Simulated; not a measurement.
**Data sheet: La₂O₃ (DFT)**

La2O3:
```yaml
crystal:
  lattice:
    - [3.90622, 0.00000, 0.00000]
    - [-1.95311, 3.38288, 0.00000]
    - [0.00000, 0.00000, 6.04095]
  atoms:
    - { symbol: La, position: [0.66667, 0.33333, 0.75462] }
    - { symbol: La, position: [0.33333, 0.66667, 0.24538] }
    - { symbol: O, position: [0.66667, 0.33333, 0.35399] }
    - { symbol: O, position: [0.33333, 0.66667, 0.64601] }
    - { symbol: O, position: [0.00000, 0.00000, 0.00000] }
```

Space group P-3m1 (No. 164), La2O3 or Ni2Al3 type; conventional cell a = 3.9062 Å, b = 3.9062 Å, c = 6.0409 Å, α = 90.00°, β = 90.00°, γ = 120.00°.

Method: PBEsol (plane waves, PAW). Structure relaxed to zero pressure with the same functional. Other levels are named where they apply.

### Cell and energy

```json
{
  "volume_per_atom": "15.97 Å³",
  "density": "6.78 g/cm³",
  "Formation energy from the elements (no fitted shifts)": "-3.42 eV/atom"
}
```

### Electronic structure

```json
{
  "band_gap": "3.77 eV (indirect)",
  "valence_band_maximum": "on the H–A line, 24 % of the way from H",
  "conduction_band_minimum": "at K (2 equivalent valleys)",
  "smallest_direct_gap_on_the_standard_path": "3.86 eV",
  "electron_effective_mass": "1.3 mₑ (isotropic)",
  "Electron effective mass with spin–orbit coupling": "1.3 mₑ (isotropic)",
  "Hole effective mass with spin–orbit coupling": "1.1, 1.3, 4.2 mₑ (principal values)",
  "HSE06 gap on the PBEsol cell": "5.30 eV",
  "Gap with spin–orbit coupling": "3.76 eV"
}
```

### Mechanics

```json
{
  "Bulk modulus (Birch–Murnaghan fit)": "117 GPa",
  "Pressure derivative B′": "3.5",
  "Elastic constants (relaxed ions, GPa)": "C11 = 216, C12 = 131, C13 = 86.4, C14 = 29.6, C33 = 133, C44 = 64.2",
  "mechanical_stability": "stable (all eigenvalues of C positive)",
  "hill_bulk_and_shear_moduli": "124 and 43.7 GPa",
  "Young's modulus": "117 GPa",
  "Poisson's ratio": "0.34",
  "debye_temperature_from_the_elastic_constants": "337 K"
}
```

### Dielectric response

```json
{
  "Electronic dielectric constant ε∞ (DFPT)": "4.91 (xx = yy), 4.84 (zz)",
  "Born charges (a third of the trace)": "La +4.10, O -2.76 to -2.68 e"
}
```

Measured values beside these (the calculation is for a static lattice, so differences also hold thermal and zero-point effects unless the basis says static lattice):

| quantity | measured | PBEsol | basis and source |
|---|---|---|---|
| gap (eV) | 5.50 | 3.77 (3.76 with spin–orbit coupling); HSE06 5.30 | optical gap; temperature not stated; phase assumed; as given in arXiv:1208.0503 |
| a (Å) | 3.934 | 3.906 | room temperature; 300 K; as given in Juan A. Santana, Jaron T. Krogel, Paul R. C. Kent et al., The Journal of Chemical Physics (2016), arXiv:1608.06321 |
| c (Å) | 6.130 | 6.041 | temperature not stated; as given in arXiv:1107.4261 |
| B₀ (GPa) | 113 | 117 | room temperature; 300 K; as given in Juan A. Santana, Jaron T. Krogel, Paul R. C. Kent et al., The Journal of Chemical Physics (2016), arXiv:1608.06321 |
| ΔH_f (eV/atom) | -3.72 | -3.42 | room temperature; 298 K; as given in Yubo Zhang, Daniil A. Kitchaev, Julia Yang et al., npj Computational Materials (2018), doi:10.1038/s41524-018-0065-z |

Symmetry was held in the PBEsol relaxation. The references are the lowest solids computed at this level, not always the standard phases (solids in place of the gases). Scalar-relativistic: spin–orbit coupling is off unless named, which matters more the heavier the elements.

Potentials: the earlier of the program's two PAW sets. The files were generated under PBE; for other functionals the program regenerates the frozen cores, and for LDA and PBEsol the local potential too.
